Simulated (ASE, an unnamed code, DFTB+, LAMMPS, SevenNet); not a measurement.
Longitudinal phonon frequency at L of fcc Pd: levels of theory against measurement

Reference value: 234 cm⁻¹ (measured, temperature not stated, not corrected to a static lattice; as tabulated in Savrasov and Savrasov (1996), arXiv:cond-mat/9604124).

| level (code) | value (cm⁻¹) | cell (Å³/atom) | difference (%) |
|---|---|---|---|
| EMT (ASE) | 192 | 14.59 | -17.9 |
| MEAM library.meam-Pd (LAMMPS) | 201 | 14.72 | -14.1 |
| GFN1-xTB (DFTB+) | 195 | 15.91 | -16.7 |
| SevenNet-0 (SevenNet) | 160 | 15.47 | -32 |
| SevenNet-l3i5 (SevenNet) | 191 | 15.46 | -18.4 |
| LDA (unnamed code) | 244 | 14.15 | +4.3 |
| PBE (unnamed code) | 215 | 15.33 | -8.1 |
| PBEsol (unnamed code) | 234 | 14.55 | 0.0 |
| r²SCAN (unnamed code) | 224 | 14.93 | -4.3 |

The best agreement in this table is that of PBEsol (0.0 %). SevenNet-0 (-32 %) misses by most. Within 10 %: LDA, PBE, PBEsol, r²SCAN.

The measured value isn't corrected to a static lattice, so vibrations enter the comparison.  GFN1-xTB: the method was fitted mainly to molecules. Each level is taken at its own relaxed cell. Cutoffs differ between the levels. The unnamed code's density-functional and Hartree–Fock values are scalar-relativistic unless marked +SOC, with PAW data made under PBE.

Empirical potentials (EMT, MEAM library.meam-Pd) are fitted to chosen data, which need not cover the solid at hand: agreement can be built in, and what lay outside the fit can be far off. Machine-learned potentials (SevenNet-0, SevenNet-l3i5) are trained on DFT data, which may include these solids.

Differences are worked out from the printed values.

The unnamed code is a program for electronic structure.
